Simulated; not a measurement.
## Rock-salt MgSe: properties by level of theory

Reference values: lattice constant a 5.46 Å (measured, room temperature, no zero-point or thermal correction; as tabulated in Lucero et al. (2012), arXiv:1111.4515).

| level (code) | lattice parameter a (Å) | band gap (eV) |
|---|---|---|
| LDA | 5.391 | … |
| PBE | … | … |
| PBEsol | 5.450 | 1.77 |
| r²SCAN-D4 | 5.451 | … |
| r²SCAN0 | 5.452 | 3.80 |
| r²SCANh | 5.464 | 3.01 |

Problem. Complete the blanks.

Solution. 
- LDA, band gap (eV): 1.65
- PBE, lattice parameter a (Å): 5.508
- PBE, band gap (eV): 1.82
- r²SCAN-D4, band gap (eV): 2.50

Computed values are for a static lattice. Spin–orbit coupling is included only where a level's name says +SOC; with heavier elements it mostly lowers gaps and can invert bands.  Band gaps are at the measured cell, but for r²SCAN-D4 at the level's own equilibrium cell. Cutoffs and k meshes differ between the levels. The program's density-functional and Hartree–Fock values are scalar-relativistic unless marked +SOC, with PAW data made under PBE.

The program's density-functional and Hartree–Fock values are scalar-relativistic unless marked +SOC, with PAW data made under PBE.

Static lattice: no zero-point or thermal effects.
